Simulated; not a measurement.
According to PBE (plane waves, PAW), CaCl2 in the orthorhombic phase (Pnnm; Ca on 2a, Cl on 4g) relaxes to a = 6.452 Å, b = 6.463 Å, c = 4.195 Å. Ca has 6 nearest neighbours from 2.76 Å (octahedral); Cl has 3 nearest neighbours from 2.76 Å (trigonal planar). Its formation energy from the elements is -2.41 eV/atom, with no fitted shifts.

The Kohn–Sham gap is 5.33 eV (direct). The valence maximum lies at Γ and the conduction minimum at Γ. The electron mass is 0.69, 1.2, 1.2 mₑ (principal values). The hole mass is 2.0, 2.1, 2.6 mₑ (principal values).

Measured, for comparison: gap (eV) 6.90 [temperature not stated; as given in Andrés Aguado, Andrés Ayuela, José M. López et al., Journal of the Physical Society of Japan (1999), arXiv:cond-mat/9901145] against 5.33. The calculation is for a static lattice.

The first step of the workflow began from a Materials Project structure, measured or hypothetical; the Crystallography Open Database files this formula in space group No. 58, but the cells were not matched. Its standing as an ambient phase is unchecked. The PBE relaxation kept the symmetry of its start; its stability against distortions is not shown here. The references are the lowest solids computed at this level, not always the standard phases (solids in place of the gases).

Potentials: the later of the program's two PAW sets.
